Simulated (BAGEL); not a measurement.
**C3H6S (thietane) at HF/6-31G(d) (density fitting with cc-pvqz-jkfit, spherical functions)**

Aim: the vertical singlet–triplet gap of C3H6S (thietane) at HF/6-31G* (density fitting with cc-pvqz-jkfit, spherical functions), from 2 runs. 

The results are computed with BAGEL 1.2.2.

**Measured values to compare with.**

From NIST CCCBDB, for the gas: dipole moment 1.85 D.

The results are compared with them further down.

**1. Starting point**

C3H6S: 10 atoms, total charge 0, spin state singlet. SMILES: `C1CSC1`. The coordinates come from a PBE0-D4/def2-TZVP relaxation.

Bond lengths: C1–C2 1.533 Å, C2–S3 1.830 Å, C1–C4 1.533 Å, S3–C4 1.830 Å, C1–H5 1.093 Å, C1–H6 1.091 Å, C2–H7 1.092 Å, C2–H8 1.089 Å, C4–H9 1.089 Å, C4–H10 1.092 Å. Some angles: C1–C2–S3 90.9°, C2–C1–C4 96.0°, C2–S3–C4 77.0°, C1–C4–S3 90.9°, C1–C2–H7 113.4°, C1–C2–H8 116.6°, S3–C2–H7 111.0°, S3–C2–H8 114.5°, C2–C1–H5 115.7°, C2–C1–H6 110.3°.

**2. A single-point energy at HF/6-31G(d) (density fitting with cc-pvqz-jkfit, spherical functions)**

job.json reads:

```json
{ "bagel" : [

{
  "title" : "molecule",
  "basis" : "6-31gs.json",
  "df_basis" : "cc-pvqz-jkfit",
  "angstrom" : true,
  "geometry" : [
    { "atom" : "C", "xyz" : [   -0.553650,    0.401340,   -0.248380 ] },
    { "atom" : "C", "xyz" : [   -0.269940,   -1.103970,   -0.307740 ] },
    { "atom" : "S", "xyz" : [    0.943050,   -0.957110,    1.055030 ] },
    { "atom" : "C", "xyz" : [    0.727570,    0.775450,    0.505620 ] },
    { "atom" : "H", "xyz" : [   -0.696780,    0.894710,   -1.212880 ] },
    { "atom" : "H", "xyz" : [   -1.428770,    0.596740,    0.373390 ] },
    { "atom" : "H", "xyz" : [    0.217860,   -1.417360,   -1.232630 ] },
    { "atom" : "H", "xyz" : [   -1.107750,   -1.767310,   -0.096730 ] },
    { "atom" : "H", "xyz" : [    0.624440,    1.496320,    1.315660 ] },
    { "atom" : "H", "xyz" : [    1.543970,    1.081200,   -0.151340 ] }
  ]
},
{ "title" : "hf", "charge" : 0 },
{ "title" : "print", "file" : "orbitals.molden", "orbitals" : true }

]}
```

The basis set 6-31G* is read from a file made from the Basis Set Exchange's data (not shown).

Command:

```bash
$ BAGEL_NUM_THREADS=1 BAGEL job.json > job.out
```

What it wrote:

```text
* using 1 threads per process

  ===============================================================
  ===============================================================

  *** Geometry ***

  { "atom" : "C", "xyz" : [     -1.046247,      0.758423,     -0.469370 ] },
  { "atom" : "C", "xyz" : [     -0.510113,     -2.086201,     -0.581544 ] },
  { "atom" : "S", "xyz" : [      1.782106,     -1.808676,      1.993718 ] },
  { "atom" : "C", "xyz" : [      1.374908,      1.465388,      0.955483 ] },
  { "atom" : "H", "xyz" : [     -1.316723,      1.690757,     -2.292011 ] },
  { "atom" : "H", "xyz" : [     -2.699984,      1.127675,      0.705605 ] },
  { "atom" : "H", "xyz" : [      0.411696,     -2.678422,     -2.329333 ] },
  { "atom" : "H", "xyz" : [     -2.093344,     -3.339732,     -0.182793 ] },
  { "atom" : "H", "xyz" : [      1.180021,      2.827635,      2.486237 ] },
  { "atom" : "H", "xyz" : [      2.917680,      2.043172,     -0.285991 ] },

  Number of auxiliary basis functions:      772

  Since a DF basis is specified, we compute 2- and 3-index integrals:
    o Being stored without compression. Storage requirement is 0.032 GB

  Number of basis functions:       72
  Number of electrons      :       40

    * METHOD: MOLECULE                             1.07

  *** RHF ***

  === Nuclear Repulsion ===
   165.2186187261

      * DIIS with orbital gradients will be used.

  === RHF iteration (6-31gs.json) ===
      0       -514.50819051          0.01266586           0.15
      1       -514.57100017          0.00412172           0.14
      2       -514.57745568          0.00191919           0.14
      3       -514.57882204          0.00015473           0.14
      4       -514.57884049          0.00005415           0.14
      5       -514.57884280          0.00001501           0.14
      6       -514.57884304          0.00000374           0.14
      7       -514.57884306          0.00000077           0.14
      8       -514.57884306          0.00000022           0.14
      9       -514.57884306          0.00000006           0.14
     10       -514.57884306          0.00000002           0.14
     11       -514.57884306          0.00000000           0.14
    * SCF iteration converged.

    * Permanent dipole moment:
           (    0.440930,    -0.472543,     0.551145) a.u.

    * METHOD: HF                                   2.01

    * METHOD: PRINT                                0.03

  ===============================================================
```

Wall time 3.3 s (1 thread of Arm Neoverse N1, shared host); peak memory 0.14 GiB.

**3. The triplet**

input.json reads:

```json
{ "bagel" : [

{
  "title" : "molecule",
  "basis" : "6-31gs.json",
  "df_basis" : "cc-pvqz-jkfit",
  "angstrom" : true,
  "geometry" : [
    { "atom" : "C", "xyz" : [   -0.553650,    0.401340,   -0.248380 ] },
    { "atom" : "C", "xyz" : [   -0.269940,   -1.103970,   -0.307740 ] },
    { "atom" : "S", "xyz" : [    0.943050,   -0.957110,    1.055030 ] },
    { "atom" : "C", "xyz" : [    0.727570,    0.775450,    0.505620 ] },
    { "atom" : "H", "xyz" : [   -0.696780,    0.894710,   -1.212880 ] },
    { "atom" : "H", "xyz" : [   -1.428770,    0.596740,    0.373390 ] },
    { "atom" : "H", "xyz" : [    0.217860,   -1.417360,   -1.232630 ] },
    { "atom" : "H", "xyz" : [   -1.107750,   -1.767310,   -0.096730 ] },
    { "atom" : "H", "xyz" : [    0.624440,    1.496320,    1.315660 ] },
    { "atom" : "H", "xyz" : [    1.543970,    1.081200,   -0.151340 ] }
  ]
},
{
  "title" : "uhf",
  "nopen" : 2
},
{
  "title" : "print",
  "file" : "orbitals.molden",
  "orbitals" : true
}

]}
```

The basis set 6-31G* is read from a file made from the Basis Set Exchange's data (not shown).

Command:

```bash
$ BAGEL_NUM_THREADS=1 BAGEL input.json > input.out
```

What it wrote:

```text
* using 1 threads per process

  ===============================================================
  ===============================================================

  *** Geometry ***

  { "atom" : "C", "xyz" : [     -1.046247,      0.758423,     -0.469370 ] },
  { "atom" : "C", "xyz" : [     -0.510113,     -2.086201,     -0.581544 ] },
  { "atom" : "S", "xyz" : [      1.782106,     -1.808676,      1.993718 ] },
  { "atom" : "C", "xyz" : [      1.374908,      1.465388,      0.955483 ] },
  { "atom" : "H", "xyz" : [     -1.316723,      1.690757,     -2.292011 ] },
  { "atom" : "H", "xyz" : [     -2.699984,      1.127675,      0.705605 ] },
  { "atom" : "H", "xyz" : [      0.411696,     -2.678422,     -2.329333 ] },
  { "atom" : "H", "xyz" : [     -2.093344,     -3.339732,     -0.182793 ] },
  { "atom" : "H", "xyz" : [      1.180021,      2.827635,      2.486237 ] },
  { "atom" : "H", "xyz" : [      2.917680,      2.043172,     -0.285991 ] },

  Number of auxiliary basis functions:      772

  Since a DF basis is specified, we compute 2- and 3-index integrals:
    o Being stored without compression. Storage requirement is 0.032 GB

  Number of basis functions:       72
  Number of electrons      :       40

    * METHOD: MOLECULE                             1.07

  *** Open-shell HF ***

  === Nuclear Repulsion ===
   165.2186187261

      * DIIS with orbital gradients will be used.

  === UHF iteration (6-31gs.json) ===
      0       -514.30455263          0.02718577           0.30
      1       -514.39877528          0.01067242           0.29
      2       -514.41483225          0.00566305           0.29
      3       -514.41905668          0.00129710           0.29
      4       -514.42011390          0.00026503           0.29
      5       -514.42020564          0.00009203           0.29
      6       -514.42022909          0.00003254           0.29
      7       -514.42023621          0.00002133           0.29
      8       -514.42024120          0.00001149           0.29
      9       -514.42024221          0.00000579           0.29
     10       -514.42024230          0.00000359           0.29
     11       -514.42024233          0.00000223           0.29
     12       -514.42024235          0.00000133           0.29
     13       -514.42024235          0.00000070           0.29
     14       -514.42024235          0.00000029           0.29
     15       -514.42024236          0.00000017           0.29
     16       -514.42024236          0.00000010           0.29
     17       -514.42024236          0.00000006           0.29
     18       -514.42024236          0.00000004           0.29
     19       -514.42024236          0.00000003           0.29
     20       -514.42024236          0.00000002           0.30
     21       -514.42024236          0.00000001           0.30
     22       -514.42024236          0.00000001           0.30
    * SCF iteration converged.

    * S^2 (UHF) is 2.0198

    * Permanent dipole moment:
           (    0.269396,    -0.338182,     0.451029) a.u.

    * METHOD: UHF                                  7.07

    * METHOD: PRINT                                0.02

  ===============================================================
```

Run time: 8.4 s. Hardware: 1 thread of Arm Neoverse N1, shared host; peak memory 0.14 GiB.

**4. Results**

At HF/6-31G* (density fitting with cc-pvqz-jkfit, spherical functions):

| quantity | value |
| --- | --- |
| singlet: total energy | -514.57884 Eh |
| singlet: dipole moment | 2.16 D |
| singlet: HOMO energy | -9.06 eV |
| singlet: LUMO energy | 4.43 eV |
| singlet: HOMO–LUMO gap | 13.49 eV |
| triplet: total energy | -514.42024 Eh |
| triplet: dipole moment | 1.59 D |
| triplet: ⟨S²⟩ | 2.020 |
| vertical energy of the triplet above the singlet | 4.316 eV |

In words: At this shape the triplet lies 4.32 eV (100 kcal/mol) above the singlet. At HF/6-31G*: The measured dipole moment is 1.85 D (NIST CCCBDB); the computed value is 0.31 D (17 %) too high.
